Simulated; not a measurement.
# H2O (triplet): correlated methods under varied settings at distance H1–H2 along a hydrogen transfer = 0.745 Å

Aim: run H2O (triplet) at one geometry under a spread of methods and options, and see what each costs and gives.

Computed with an electronic-structure code, Gaussian basis. Level: the settings change from run to run.

5 further runs of the same task are left out: 4 that didn't finish, 1 set aside as unsound or not needed.

### 1 The geometry

The geometry derives from fragments relaxed apart (PBE0/def2-TZVP) and kept rigid, so it is no stationary point. A hydrogen atom is moved between rigid fragments.

3 atoms, charge 0, spin multiplicity 3.

Atoms are counted from 1 here; the program's logs count them from 0.

Bond lengths: H1–H2 0.745 Å, H2–O3 1.221 Å. Angles: H1–H2–O3 180.0°.

As a file:

```
H     0.00000    0.00000   -0.90367
H     0.00000    0.00000   -0.15867
O     0.00000    0.00000    1.06233
```

### 2 CCSDT(Q)/6-31G*

in.yaml reads:

```yaml
crystal:
  periodic: [false, false, false]
  atoms:
    - {symbol: H, position_ang: [0.000000, 0.000000, -0.903667]}
    - {symbol: H, position_ang: [0.000000, 0.000000, -0.158667]}
    - {symbol: O, position_ang: [0.000000, 0.000000, 1.062333]}
basis:
  gaussian: {orbitals: "6-31G*", point_charges: [{charge: -0.50, position_ang: [2.521, 0.953, -0.384]}]}
magnetization: {spin_polarized: true, initial_magnetization: 2}
hamiltonian: {xc: {name: B3LYP}}
correlation: {method: ccsdt_q, electrons: all}
```

Command:

```sh
$ dft run in.yaml --threads 1 --pin off --events-out ev --progress --plain --max-ram 2393MiB
```

Standard output, shortened:

```text
Functional definition: B3LYP
  name "B3LYP"
  cite "Stephens, Devlin, Chabalowski & Frisch, J. Phys. Chem. 98, 11623 (1994) doi:10.1021/j100096a001"
  cite "Becke, Phys. Rev. A 38, 3098 (1988) doi:10.1103/PhysRevA.38.3098"
  cite "Lee, Yang & Parr, Phys. Rev. B 37, 785 (1988) doi:10.1103/PhysRevB.37.785"
  cite "Vosko, Wilk & Nusair, Can. J. Phys. 58, 1200 (1980) doi:10.1139/p80-159"
[...]
284 factors; integrals over basis functions are off by at most 1.0e-7 eV
[...]
mean field -2073.98114518 eV, -76.2174012903 hartree, gradient 4.1e-6 eV, S^2 2.007649; 4 other end points of the search recorded, 0 dependent functions left out
reference -2063.90909294 eV, -75.8472601978 hartree; 6, 4 occupied and 13, 15 virtual orbitals, 284 factors
second order -3.86016199 eV of doubles, -0.16884191 eV of singles
cycle   1  -4.30813597 eV  change   -2.8e-1 eV  update   4.0e-2
[...]
cycle  12  -4.50907943 eV  change   -3.7e-7 eV  update   1.0e-6
perturbative correction -0.00566894 eV, -0.0002083296 hartree
Total energy: -2068.42384131 eV, -76.0131741400 hartree
```

Run time: 2.2 s. Hardware: 1 thread of Arm Neoverse V1, shared host.

From the report: ⟨S²⟩ of the determinant 2.008 (pure triplet: 2.00); correlation -4.5147 eV; T1 0.010; largest double amplitude 0.07. The orbitals are Kohn-Sham ones, so correlation energy and T1 don't compare with those on Hartree-Fock orbitals.

### 3 MP2 on UHF/def2-mTZVP

in.yaml reads:

```yaml
crystal:
  periodic: [false, false, false]
  atoms:
    - {symbol: H, position_ang: [0.000000, 0.000000, -0.903667]}
    - {symbol: H, position_ang: [0.000000, 0.000000, -0.158667]}
    - {symbol: O, position_ang: [0.000000, 0.000000, 1.062333]}
basis:
  gaussian: {orbitals: def2-mTZVP}
magnetization: {spin_polarized: true, initial_magnetization: 2}
correlation: {method: mp2, electrons: outside_noble_gas}
```

Same command.

Standard output:

```text
Functional definition: HF
  name "HF"
  cite "Fock, Z. Phys. 61, 126 (1930) doi:10.1007/BF01340294"
  parent pbe
  exchange = exact_x
  correlation = 0
284 factors; integrals over basis functions are off by at most 1.0e-3 eV
mean field evaluation 1: about -2064.3091 eV, gradient 9.1e0 eV
mean field evaluation 2: about -2064.3100 eV, gradient 9.1e0 eV
mean field evaluation 4: about -2065.0182 eV, gradient 1.2e0 eV
mean field evaluation 8: about -2065.0389 eV, gradient 1.9e-3 eV
mean field evaluation 16: about -2065.0389 eV, gradient 2.6e-6 eV
mean field evaluation 32: about -2064.5974 eV, gradient 8.1e0 eV
mean field -2065.03893310 eV, -75.8887810578 hartree, gradient 3.3e-6 eV, S^2 2.033368; 8 other end points of the search recorded, 0 dependent functions left out
1 core orbitals not correlated: weight in the atoms' cores, before any rotation towards them, 1.000 or more for the frozen orbitals, at most 0.000 for the correlated occupied ones
reference -2065.03893310 eV, -75.8887810578 hartree; 5, 3 occupied and 24, 26 virtual orbitals, 284 factors
second order -4.00170694 eV of doubles, -0.00000000 eV of singles
Total energy: -2069.04064004 eV, -76.0358410753 hartree
```

Wall time 0.27 s (1 thread of Arm Neoverse V1, shared host).

From the report: ⟨S²⟩ of the determinant 2.033 (pure triplet: 2.00).

### 4 CCSDT(Q)/B on ROHF/6-31G*

in.yaml reads:

```yaml
crystal:
  periodic: [false, false, false]
  atoms:
    - {symbol: H, position_ang: [0.000000, 0.000000, -0.903667]}
    - {symbol: H, position_ang: [0.000000, 0.000000, -0.158667]}
    - {symbol: O, position_ang: [0.000000, 0.000000, 1.062333]}
basis:
  gaussian: {orbitals: "6-31G*"}
magnetization: {spin_polarized: false, initial_magnetization: 2}
correlation: {method: ccsdt_q_b, electrons: outside_noble_gas, diis_vectors: 2}
```

Same command.

Standard output, shortened:

```text
Functional definition: HF
  name "HF"
  cite "Fock, Z. Phys. 61, 126 (1930) doi:10.1007/BF01340294"
  parent pbe
[...]
284 factors; integrals over basis functions are off by at most 1.0e-7 eV
[...]
mean field -2063.79602979 eV, -75.8431052034 hartree, gradient 2.2e-6 eV, S^2 2.000000; 9 other end points of the search recorded, 0 dependent functions left out
[...]
determinant -2063.79602979 eV, -75.8431052034 hartree, with singles and doubles -2068.22400078 eV, -76.0058301360 hartree
determinant -2062.84660615 eV, -75.8082145285 hartree, with singles and doubles -2066.69123524 eV, -75.9495020416 hartree
1 core orbitals not correlated: weight in the atoms' cores, before any rotation towards them, 1.000 or more for the frozen orbitals, at most 0.000 for the correlated occupied ones
reference -2063.79602979 eV, -75.8431052034 hartree; 5, 3 occupied and 13, 15 virtual orbitals, 284 factors
second order -3.57848265 eV of doubles, -0.17914861 eV of singles
cycle   1  -4.18220105 eV  change   -4.2e-1 eV  update   5.9e-2
[...]
cycle  17  -4.48384390 eV  change   -9.8e-8 eV  update   5.1e-7
perturbative correction -0.00486110 eV, -0.0001786420 hartree
Total energy: -2068.28473478 eV, -76.0080620696 hartree
```

Wall time 2.9 s (1 thread of Arm Neoverse V1, shared host).

From the report: correlation -4.4887 eV; T1 0.038; largest double amplitude 0.07.

### 5 CASCI(4,3)/def2-mTZVP

in.yaml reads:

```yaml
crystal:
  periodic: [false, false, false]
  atoms:
    - {symbol: H, position_ang: [0.000000, 0.000000, -0.903667]}
    - {symbol: H, position_ang: [0.000000, 0.000000, -0.158667]}
    - {symbol: O, position_ang: [0.000000, 0.000000, 1.062333]}
basis:
  gaussian: {orbitals: def2-mTZVP}
magnetization: {spin_polarized: false, initial_magnetization: 2}
correlation: {active_space: {window: {electrons: 4, orbitals: 3}, fixed_orbitals: true, states: [{multiplicity: 3, weights: [1, 0.5, 0.5]}]}}
scf: {lower_state_search: off}
output: {forces: true}
```

Same command.

Standard output, shortened:

```text
Functional definition: HF
  name "HF"
  cite "Fock, Z. Phys. 61, 126 (1930) doi:10.1007/BF01340294"
  parent pbe
[...]
432 factors; integrals over basis functions are off by at most 1.3e-7 eV
[...]
mean field -2064.68588110 eV, -75.8758066359 hartree, gradient 2.6e-6 eV, S^2 2.000000; 0 other end points of the search recorded, 0 dependent functions left out
reference -2064.68588110 eV, -75.8758066359 hartree; 6, 4 occupied and 24, 26 virtual orbitals, 432 factors
state -2064.68588110 eV, -75.8758066359 hartree
state -2064.51606635 eV, -75.8695660591 hartree
state -2063.49267020 eV, -75.8319569444 hartree
[...]
Total energy: -2064.34512469 eV, -75.8632840688 hartree
Atom 0 at     0.000000     0.000000    -0.903667 Å, force    -0.000000    -0.000000    -1.761904 eV/Å
Atom 1 at     0.000000     0.000000    -0.158667 Å, force     0.000000     0.000000    -3.642822 eV/Å
Atom 2 at     0.000000     0.000000     1.062333 Å, force    -0.000000    -0.000000     5.404726 eV/Å
Dipole moment:     0.000000     0.000000     0.077858 e Å
Checks for a lower state left out: starts, cluster_reference, orbital_swaps, neighbouring_geometries, increment
```

Wall time 0.27 s (1 thread of Arm Neoverse V1, shared host).

From the report: 2 determinants; active occupations (of the averaged states) 1.50, 1.25, 1.25.

### 6 CCSDT(Q)/B on ROHF/6-31G

in.yaml reads:

```yaml
crystal:
  periodic: [false, false, false]
  atoms:
    - {symbol: H, position_ang: [0.000000, 0.000000, -0.903667]}
    - {symbol: H, position_ang: [0.000000, 0.000000, -0.158667]}
    - {symbol: O, position_ang: [0.000000, 0.000000, 1.062333]}
basis:
  gaussian: {orbitals: 6-31G}
magnetization: {spin_polarized: false, initial_magnetization: 2}
correlation: {method: ccsdt_q_b, electrons: all, diis_vectors: 1}
scf: {lower_state_search: light}
```

Launched as before.

Standard output, shortened:

```text
Functional definition: HF
  name "HF"
  cite "Fock, Z. Phys. 61, 126 (1930) doi:10.1007/BF01340294"
  parent pbe
[...]
209 factors; integrals over basis functions are off by at most 4.0e-8 eV
[...]
mean field -2063.69627100 eV, -75.8394391358 hartree, gradient 2.5e-6 eV, S^2 2.000000; 9 other end points of the search recorded, 0 dependent functions left out
[...]
determinant -2063.69627100 eV, -75.8394391358 hartree, with singles and doubles -2066.50575629 eV, -75.9426858157 hartree
determinant -2062.74750335 eV, -75.8045725676 hartree, with singles and doubles -2065.02376535 eV, -75.8882236533 hartree
reference -2063.69627100 eV, -75.8394391358 hartree; 6, 4 occupied and 7, 9 virtual orbitals, 209 factors
second order -2.18293587 eV of doubles, -0.12185185 eV of singles
cycle   1  -2.59240721 eV  change   -2.8e-1 eV  update   5.4e-2
[...]
cycle  20  -2.83844357 eV  change   -4.6e-7 eV  update   3.0e-7
perturbative correction -0.00319939 eV, -0.0001175753 hartree
Total energy: -2066.53791396 eV, -75.9438675884 hartree
```

Wall time 3.1 s (1 thread of Arm Neoverse V1, shared host).

From the report: correlation -2.8416 eV; T1 0.032; largest double amplitude 0.07.

### 7 CCSD/cc-pVTZ

in.yaml reads:

```yaml
crystal:
  periodic: [false, false, false]
  atoms:
    - {symbol: H, position_ang: [0.000000, 0.000000, -0.903667]}
    - {symbol: H, position_ang: [0.000000, 0.000000, -0.158667]}
    - {symbol: O, position_ang: [0.000000, 0.000000, 1.062333]}
basis:
  gaussian: {orbitals: cc-pVTZ}
magnetization: {spin_polarized: false, initial_magnetization: 2}
hamiltonian: {xc: {name: PBE}}
correlation: {method: ccsd, electrons: all, diis_vectors: 4}
scf: {lower_state_search: off}
output: {forces: true}
```

The command is unchanged.

Standard output, shortened:

```text
Functional definition: PBE
  name "PBE"
  cite "Perdew, Burke & Ernzerhof, Phys. Rev. Lett. 77, 3865 (1996) doi:10.1103/PhysRevLett.77.3865"
  parent pbe
[...]
328 factors; integrals over basis functions are off by at most 1.6e-3 eV
[...]
mean field -2072.41688424 eV, -76.1599157610 hartree, gradient 2.0e-6 eV, S^2 2.000000; 0 other end points of the search recorded, 0 dependent functions left out
reference -2064.30488381 eV, -75.8618052441 hartree; 6, 4 occupied and 52, 54 virtual orbitals, 328 factors
second order -6.28560586 eV of doubles, -0.48799822 eV of singles
cycle   1  -6.89110060 eV  change   -1.1e-1 eV  update   4.1e-2
[...]
cycle  12  -7.07470896 eV  change   -4.0e-7 eV  update   6.9e-7
[...]
Total energy: -2071.37959277 eV, -76.1217960028 hartree
Atom 0 at     0.000000     0.000000    -0.903667 Å, force     0.000000    -0.000000    -2.703327 eV/Å
Atom 1 at     0.000000     0.000000    -0.158667 Å, force    -0.000000     0.000000     0.783505 eV/Å
Atom 2 at     0.000000     0.000000     1.062333 Å, force     0.000000    -0.000000     1.919822 eV/Å
Dipole moment:    -0.000000     0.000000    -0.143185 e Å
Checks for a lower state left out: starts, cluster_reference, orbital_swaps, neighbouring_geometries, increment
```

Run time: 5.5 s. Hardware: 1 thread of Arm Neoverse V1, shared host.

From the report: correlation -7.0747 eV; T1 0.024; largest double amplitude 0.07. The orbitals are Kohn-Sham ones, so correlation energy and T1 don't compare with those on Hartree-Fock orbitals.

### 8 CCSD on UHF/cc-pVTZ

in.yaml reads:

```yaml
crystal:
  periodic: [false, false, false]
  atoms:
    - {symbol: H, position_ang: [0.000000, 0.000000, -0.903667]}
    - {symbol: H, position_ang: [0.000000, 0.000000, -0.158667]}
    - {symbol: O, position_ang: [0.000000, 0.000000, 1.062333]}
basis:
  gaussian: {orbitals: cc-pVTZ}
magnetization: {spin_polarized: true, initial_magnetization: 2}
correlation: {method: ccsd, electrons: outside_noble_gas, diis_vectors: 2}
accuracy: high
```

Same command.

Standard output, shortened:

```text
Functional definition: HF
  name "HF"
  cite "Fock, Z. Phys. 61, 126 (1930) doi:10.1007/BF01340294"
  parent pbe
[...]
773 factors; integrals over basis functions are off by at most 3.1e-9 eV
[...]
mean field -2065.11209411 eV, -75.8914696755 hartree, gradient 1.5e-8 eV, S^2 2.030645; 8 other end points of the search recorded, 0 dependent functions left out
determinant -2065.11209411 eV, -75.8914696755 hartree, with singles and doubles -2071.11071193 eV, -76.1119148143 hartree
determinant -2063.98946539 eV, -75.8502138306 hartree, with singles and doubles -2069.65016062 eV, -76.0582405435 hartree
1 core orbitals not correlated: weight in the atoms' cores, before any rotation towards them, 1.000 or more for the frozen orbitals, at most 0.000 for the correlated occupied ones
reference -2065.11209411 eV, -75.8914696755 hartree; 5, 3 occupied and 52, 54 virtual orbitals, 773 factors
second order -5.31501172 eV of doubles, -0.00000000 eV of singles
cycle   1  -5.94506244 eV  change   -7.2e-1 eV  update   1.5e-2
[...]
cycle  26  -5.96805737 eV  change  -5.3e-10 eV  update  2.7e-10
Total energy: -2071.08015148 eV, -76.1107917384 hartree
```

Run time: 3.2 s. Hardware: 1 thread of Arm Neoverse V1, shared host.

From the report: ⟨S²⟩ of the determinant 2.031 (pure triplet: 2.00); correlation -5.9681 eV; T1 0.022; largest double amplitude 0.06.

### 9 CCSDT(Q) on ROHF/def2-SVP

in.yaml reads:

```yaml
crystal:
  periodic: [false, false, false]
  atoms:
    - {symbol: H, position_ang: [0.000000, 0.000000, -0.903667]}
    - {symbol: H, position_ang: [0.000000, 0.000000, -0.158667]}
    - {symbol: O, position_ang: [0.000000, 0.000000, 1.062333]}
basis:
  gaussian: {orbitals: def2-SVP}
magnetization: {spin_polarized: false, initial_magnetization: 2}
correlation: {method: ccsdt_q, electrons: valence}
accuracy: high
```

Launched as before.

Standard output, shortened:

```text
Functional definition: HF
  name "HF"
  cite "Fock, Z. Phys. 61, 126 (1930) doi:10.1007/BF01340294"
  parent pbe
[...]
393 factors; integrals over basis functions are off by at most 2.5e-9 eV
[...]
mean field -2062.15101153 eV, -75.7826518975 hartree, gradient 1.5e-8 eV, S^2 2.000000; 9 other end points of the search recorded, 0 dependent functions left out
[...]
determinant -2062.15101153 eV, -75.7826518975 hartree, with singles and doubles -2067.04405154 eV, -75.9624678011 hartree
determinant -2061.20898203 eV, -75.7480329518 hartree, with singles and doubles -2065.64658520 eV, -75.9111118606 hartree
1 core orbitals not correlated: weight in the atoms' cores, before any rotation towards them, 1.000 or more for the frozen orbitals, at most 0.000 for the correlated occupied ones
reference -2062.15101153 eV, -75.7826518975 hartree; 5, 3 occupied and 18, 20 virtual orbitals, 393 factors
second order -4.05086463 eV of doubles, -0.18298750 eV of singles
cycle   1  -4.67777322 eV  change   -4.4e-1 eV  update   5.5e-2
[...]
cycle  22  -4.95919453 eV  change  -1.7e-10 eV  update  3.1e-10
perturbative correction -0.00486326 eV, -0.0001787214 hartree
Total energy: -2067.11506932 eV, -75.9650776565 hartree
```

It took 5 s on 1 thread of Arm Neoverse V1, shared host.

From the report: correlation -4.9641 eV; T1 0.035; largest double amplitude 0.07.

### 10 The runs in one table

Where basis and cores are those of an earlier UCCSDT(Q)/cc-pVTZ run (-2071.2361 eV), and the state is the same kind, the miss against it is given.

```csv
level,correlated,functions,energy (eV),from UCCSDT(Q) (meV),time
"CCSDT(Q)/6-31G* (beside a point charge, on B3LYP orbitals)",all,19,-2068.4238,,2.2 s
MP2 on UHF/def2-mTZVP,outside noble gas,30,-2069.0406,,0.27 s
CCSDT(Q)/B on ROHF/6-31G*,outside noble gas,19,-2068.2847,,2.9 s
"CASCI(4,3)/def2-mTZVP (mean of several states)",,30,-2064.3451,,0.27 s
CCSDT(Q)/B on ROHF/6-31G,all,13,-2066.5379,,3.1 s
CCSD/cc-pVTZ (on PBE orbitals),all,58,-2071.3796,,5.5 s
CCSD on UHF/cc-pVTZ,outside noble gas,58,-2071.0802,155.9,3.2 s
CCSDT(Q) on ROHF/def2-SVP,valence,24,-2067.1151,,5 s
```

### 11 What came out

| quantity | value |
| --- | --- |
| runs | 8 |
| quickest | MP2 on UHF/def2-mTZVP, 0.27 s |
| slowest | CCSD/cc-pVTZ (on PBE orbitals), 5.5 s |

**Reading.** Total energies in different bases, with other cores or another treatment of relativity can't be set against each other. CCSD/cc-pVTZ (on PBE orbitals) took 20 times as long as MP2 on UHF/def2-mTZVP; the jobs differ in more than the method.
